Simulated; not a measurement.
In PBE (plane waves, PAW), YN in the rock salt structure (Fm-3m) relaxes to a = 4.906 Å. N has 6 nearest neighbours from 2.45 Å (octahedral); Y has 6 nearest neighbours from 2.45 Å (octahedral). Its formation energy from the elements is -1693 meV/atom, with no fitted shifts.

It is gapped at this level: 0.21 eV (indirect). The valence maximum lies at Γ and the conduction minimum at X (3 equivalent valleys). HSE06 on the same cell gives 1.11 eV. Gap from PBE with spin–orbit coupling: 0.19 eV. Electrons at the band edge weigh 0.11, 0.11, 1.3 mₑ (principal values).

An equation-of-state fit gives a bulk modulus of 159 GPa. Bader charges are N -1.89, Y +1.89 e.

Measured, for comparison: a (Å) 4.877 [temperature not stated; as given in G. Soto, M.G. Moreno-Armenta, A. Reyes-Serrato, Computational Materials Science (2007), arXiv:cond-mat/0703568] against 4.906; ΔH_f (eV/atom) -1.55 [room temperature; 298 K; as given in Rico Friedrich, Stefano Curtarolo, The Journal of Chemical Physics (2024), arXiv:2310.18187] against -1.69. The calculation is for a static lattice.

Symmetry was held in the PBE relaxation. No spin polarisation was allowed. The references are the lowest solids computed at this level, not always the standard phases (solids in place of the gases). Spin–orbit coupling is left out wherever it is not named.

Potentials: the later of the program's two PAW sets.
